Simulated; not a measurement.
**BN+ (doublet): correlated methods under varied settings at distance B1–N2 = 1.573 Å**

What do other methods and options give for BN+ (doublet) at this geometry, and how long do they take?

Method: the settings change from run to run; program: unnamed code, Gaussian basis.

24 further runs of the same task are left out: 20 that didn't finish, 4 set aside as unsound or not needed.

### 1 The geometry

The geometry derives from a PBE0/def2-TZVP stationary point (not a proven minimum). One bond is set to the value named and the two fragments are kept rigid.

2 atoms, charge 1, spin multiplicity 2.

Atoms are counted from 1 here; the program's logs count them from 0.

Bond lengths: B1–N2 1.573 Å.

### 2 CASSCF(1,3)/cc-pVDZ

The input, in.yaml:

```yaml
crystal:
  periodic: [false, false, false]
  atoms:
    - {symbol: B, position_ang: [0.000000, 0.000000, 0.000000]}
    - {symbol: N, position_ang: [0.000000, 0.000000, 1.573000]}
basis:
  gaussian: {orbitals: cc-pVDZ}
total_charge: 1
magnetization: {spin_polarized: false, initial_magnetization: 1}
correlation: {active_space: {window: {electrons: 1, orbitals: 3}, states: [{multiplicity: 2, weights: [0.5, 1, 1]}], root: 1}}
scf: {lower_state_search: light}
```

On the command line:

```sh
> dft run in.yaml --threads 1 --pin off --events-out ev --progress --plain --max-ram 2393MiB
```

What it wrote:

```text
Functional definition: HF
  name "HF"
  cite "Fock, Z. Phys. 61, 126 (1930) doi:10.1007/BF01340294"
  parent pbe
  exchange = exact_x
  correlation = 0
491 factors; integrals over basis functions are off by at most 2.0e-7 eV
mean field evaluation 1: about -2128.7388 eV, gradient 4.6e1 eV
mean field evaluation 2: about -2128.7402 eV, gradient 4.6e1 eV
mean field evaluation 4: about -2136.1167 eV, gradient 1.3e1 eV
mean field evaluation 8: about -2137.1948 eV, gradient 1.6e-1 eV
mean field evaluation 16: about -2134.6818 eV, gradient 1.5e1 eV
mean field evaluation 32: about -2137.1943 eV, gradient 2.0e-1 eV
mean field evaluation 64: about -2136.2552 eV, gradient 7.7e-3 eV
mean field evaluation 96: about -2135.5994 eV, gradient 1.6e-1 eV
mean field evaluation 128: about -2135.9685 eV, gradient 1.1e-1 eV
mean field -2137.19529356 eV, -78.5404783952 hartree, gradient 1.4e-6 eV, S^2 0.750000; 10 other end points of the search recorded, 0 dependent functions left out
reference -2137.19529356 eV, -78.5404783952 hartree; 6, 5 occupied and 22, 23 virtual orbitals, 491 factors
state -2136.84227146 eV, -78.5275050723 hartree
state -2134.87143665 eV, -78.4550782291 hartree
state -2131.69553540 eV, -78.3383660110 hartree
Total energy: -2134.87143665 eV, -78.4550782291 hartree
```

It took 0.72 s on 1 thread of Arm Neoverse V1, shared host.

From the report: 3 determinants; active occupations (of the averaged states) 0.40, 0.40, 0.20.

### 3 CASSCF(7,5)/cc-pVDZ

The input, in.yaml:

```yaml
crystal:
  periodic: [false, false, false]
  atoms:
    - {symbol: B, position_ang: [0.000000, 0.000000, 0.000000]}
    - {symbol: N, position_ang: [0.000000, 0.000000, 1.573000]}
basis:
  gaussian: {orbitals: cc-pVDZ}
total_charge: 1
magnetization: {spin_polarized: false, initial_magnetization: 1}
correlation: {active_space: {window: {electrons: 7, orbitals: 5}, states: [{multiplicity: 2, weights: [1, 1, 0.5, 0.5]}]}}
```

The command is unchanged.

What it wrote, cut to the lines that bear on the results:

```text
Functional definition: HF
  name "HF"
  cite "Fock, Z. Phys. 61, 126 (1930) doi:10.1007/BF01340294"
  parent pbe
[...]
491 factors; integrals over basis functions are off by at most 2.0e-7 eV
[...]
mean field -2137.19529356 eV, -78.5404783952 hartree, gradient 1.4e-6 eV, S^2 0.750000; 10 other end points of the search recorded, 0 dependent functions left out
reference -2137.19529356 eV, -78.5404783952 hartree; 6, 5 occupied and 22, 23 virtual orbitals, 491 factors
state -2139.24285639 eV, -78.6157249413 hartree
state -2137.94299905 eV, -78.5679560652 hartree
state -2137.93937468 eV, -78.5678228720 hartree
state -2137.53827490 eV, -78.5530827270 hartree
Total energy: -2138.30822674 eV, -78.5813779353 hartree
```

Run time: 0.7 s. Hardware: 1 thread of Arm Neoverse V1, shared host.

From the report: 50 determinants; active occupations (of the averaged states) 2.00, 1.89, 1.19, 0.98, 0.94.

### 4 MRCISD+Q(relaxed)(3,4)/cc-pVDZ

in.yaml, as its differences from that of step 3:

```diff
@@ -9,2 +9,2 @@
 magnetization: {spin_polarized: false, initial_magnetization: 1}
-correlation: {active_space: {window: {electrons: 7, orbitals: 5}, states: [{multiplicity: 2, weights: [1, 1, 0.5, 0.5]}]}}
+correlation: {method: fic_mrcisd_q_relaxed, electrons: valence, active_space: {window: {electrons: 3, orbitals: 4}}}
```

The command is unchanged.

What it wrote, cut to the lines that bear on the results:

```text
Functional definition: HF
  name "HF"
  cite "Fock, Z. Phys. 61, 126 (1930) doi:10.1007/BF01340294"
  parent pbe
[...]
269 factors; integrals over basis functions are off by at most 9.0e-4 eV
[...]
mean field -2137.19528627 eV, -78.5404781272 hartree, gradient 1.4e-6 eV, S^2 0.750000; 10 other end points of the search recorded, 0 dependent functions left out
reference -2137.19528627 eV, -78.5404781272 hartree; 6, 5 occupied and 22, 23 virtual orbitals, 269 factors
state -2139.34218695 eV, -78.6193752722 hartree
contracted CI cycle   1: correlation 0.00000000 eV, 0.0000000000 hartree, residual 1.73e1 eV
contracted CI cycle   2: correlation -3.75327602 eV, -0.1379303497 hartree, residual 2.96e0 eV
contracted CI cycle   3: correlation -3.91982601 eV, -0.1440509489 hartree, residual 1.21e0 eV
contracted CI cycle   4: correlation -3.95173512 eV, -0.1452235872 hartree, residual 5.70e-1 eV
[...]
contracted CI cycle  16: correlation -4.11567910 eV, -0.1512484171 hartree, residual 3.09e-3 eV
contracted CI cycle  17: correlation -4.11567934 eV, -0.1512484260 hartree, residual 1.91e-3 eV
contracted CI cycle  18: correlation -4.11567944 eV, -0.1512484297 hartree, residual 1.21e-3 eV
contracted CI cycle  19: correlation -4.11567948 eV, -0.1512484313 hartree, residual 8.07e-4 eV
contracted CI cycle  20: correlation -4.11567950 eV, -0.1512484320 hartree, residual 5.80e-4 eV
contracted CI cycle  21: correlation -4.11567951 eV, -0.1512484324 hartree, residual 4.30e-4 eV
contracted CI cycle  22: correlation -4.11567952 eV, -0.1512484326 hartree, residual 2.64e-4 eV
state -2137.97384084 eV, -78.5690894802 hartree; corrected -2142.51040137 eV, -78.7358050045 hartree
state -2139.34218695 eV, -78.6193752722 hartree; corrected -2143.59079244 eV, -78.7755086440 hartree
the orbitals are reached from a further start. From the first start the search ends at -2137.97379249 eV, -78.5690877031 hartree
Total energy: -2143.59079244 eV, -78.7755086440 hartree
```

Run time: 1.6 s. Hardware: 1 thread of Arm Neoverse V1, shared host.

From the report: 24 determinants; active occupations 1.02, 1.00, 0.98, 0.00.

### 5 MRCISD+Q(3,6)/STO-3G

The input, in.yaml:

```yaml
crystal:
  periodic: [false, false, false]
  atoms:
    - {symbol: B, position_ang: [0.000000, 0.000000, 0.000000]}
    - {symbol: N, position_ang: [0.000000, 0.000000, 1.573000]}
basis:
  gaussian: {orbitals: STO-3G, fitting: {mean_field: def2-universal-jkfit}}
total_charge: 1
magnetization: {spin_polarized: false, initial_magnetization: 1}
correlation: {method: fic_mrcisd_q, electrons: outside_noble_gas, active_space: {window: {electrons: 3, orbitals: 6}}}
```

Launched as before.

What it wrote, cut to the lines that bear on the results:

```text
Functional definition: HF
  name "HF"
  cite "Fock, Z. Phys. 61, 126 (1930) doi:10.1007/BF01340294"
  parent pbe
[...]
152 factors; integrals over basis functions are off by at most 4.4e-3 eV
[...]
mean field -2110.85201557 eV, -77.5723807854 hartree, gradient 2.1e-6 eV, S^2 0.750000; 12 other end points of the search recorded, 0 dependent functions left out
reference -2110.85201557 eV, -77.5723807854 hartree; 6, 5 occupied and 4, 5 virtual orbitals, 152 factors
state -2113.33603862 eV, -77.6636669487 hartree
contracted CI cycle   1: correlation 0.00000000 eV, 0.0000000000 hartree, residual 6.76e0 eV
contracted CI cycle   2: correlation -1.21508536 eV, -0.0446535632 hartree, residual 1.94e0 eV
contracted CI cycle   3: correlation -1.32635963 eV, -0.0487428173 hartree, residual 7.61e-1 eV
contracted CI cycle   4: correlation -1.33969788 eV, -0.0492329889 hartree, residual 2.38e-1 eV
contracted CI cycle   5: correlation -1.34151726 eV, -0.0492998501 hartree, residual 7.20e-2 eV
contracted CI cycle   6: correlation -1.34163781 eV, -0.0493042800 hartree, residual 2.15e-2 eV
contracted CI cycle   7: correlation -1.34164949 eV, -0.0493047095 hartree, residual 6.25e-3 eV
contracted CI cycle   8: correlation -1.34165052 eV, -0.0493047472 hartree, residual 2.60e-3 eV
contracted CI cycle   9: correlation -1.34165071 eV, -0.0493047542 hartree, residual 9.89e-4 eV
state -2113.33603862 eV, -77.6636669487 hartree; corrected -2114.74777236 eV, -77.7155472067 hartree
Total energy: -2114.74777236 eV, -77.7155472067 hartree
```

It took 0.7 s on 1 thread of Arm Neoverse V1, shared host.

From the report: 24 determinants; active occupations 1.00, 1.00, 1.00, 0.00, 0.00, 0.00.

### 6 BCCD(T) on UHF/cc-pVDZ

The input, in.yaml:

```yaml
crystal:
  periodic: [false, false, false]
  atoms:
    - {symbol: B, position_ang: [0.000000, 0.000000, 0.000000]}
    - {symbol: N, position_ang: [0.000000, 0.000000, 1.573000]}
basis:
  gaussian: {orbitals: cc-pVDZ, point_charges: [{charge: -1.00, position_ang: [4.355, 0.751, -0.392]}]}
total_charge: 1
magnetization: {spin_polarized: true, initial_magnetization: 1}
correlation: {method: bccd_t, electrons: outside_noble_gas}
scf: {lower_state_search: light}
```

Launched as before.

What it wrote, cut to the lines that bear on the results:

```text
Functional definition: HF
  name "HF"
  cite "Fock, Z. Phys. 61, 126 (1930) doi:10.1007/BF01340294"
  parent pbe
[...]
269 factors; integrals over basis functions are off by at most 9.0e-4 eV
[...]
mean field -2142.93474185 eV, -78.7513992297 hartree, gradient 3.0e-6 eV, S^2 1.765957; 22 other end points of the search recorded, 0 dependent functions left out
determinant -2142.93474185 eV, -78.7513992297 hartree, with singles and doubles -2146.98619855 eV, -78.9002875173 hartree
determinant -2142.31753844 eV, -78.7287174226 hartree, with singles and doubles -2146.61234257 eV, -78.8865485632 hartree
determinant -2142.31208656 eV, -78.7285170699 hartree, with singles and doubles -2146.60389045 eV, -78.8862379538 hartree
determinant -2142.31206525 eV, -78.7285162865 hartree, with singles and doubles -2146.60385494 eV, -78.8862366486 hartree
[...]
determinant -2142.31753844 eV, -78.7287174226 hartree, with singles and doubles -2146.69901572 eV, -78.8897337428 hartree
determinant -2142.31208656 eV, -78.7285170699 hartree, with singles and doubles -2146.69203091 eV, -78.8894770559 hartree
determinant -2142.31206525 eV, -78.7285162865 hartree, with singles and doubles -2146.69199901 eV, -78.8894758837 hartree
2 core orbitals not correlated: weight in the atoms' cores, before any rotation towards them, 1.000 or more for the frozen orbitals, at most 0.000 for the correlated occupied ones
reference -2142.93474185 eV, -78.7513992297 hartree; 4, 3 occupied and 22, 23 virtual orbitals, 269 factors
second order -3.27037526 eV of doubles, -0.00000000 eV of singles
cycle   1  -4.05760519 eV  change    1.6e-2 eV  update   1.3e-2
[...]
cycle  19  -4.05581075 eV  change    2.2e-6 eV  update   2.2e-6
perturbative correction -0.18978238 eV, -0.0069743738 hartree
WARN: the results are in doubt because among natural orbitals full CI differs from the method by +0.432 eV
Total energy: -2147.18033498 eV, -78.9074218996 hartree
In doubt: among natural orbitals full CI differs from the method by +0.432 eV
```

It took 3.3 s on 1 thread of Arm Neoverse V1, shared host.

From the report: ⟨S²⟩ of the determinant 1.766 (pure doublet: 0.75); correlation -4.2456 eV; largest double amplitude 0.09. The determinant is far from a pure spin state, so its energy mixes those of several spin states (harmless only where they are near-degenerate, as at dissociation). Mind the lines of doubt at the end of the log.

[end of part 1 of 2]
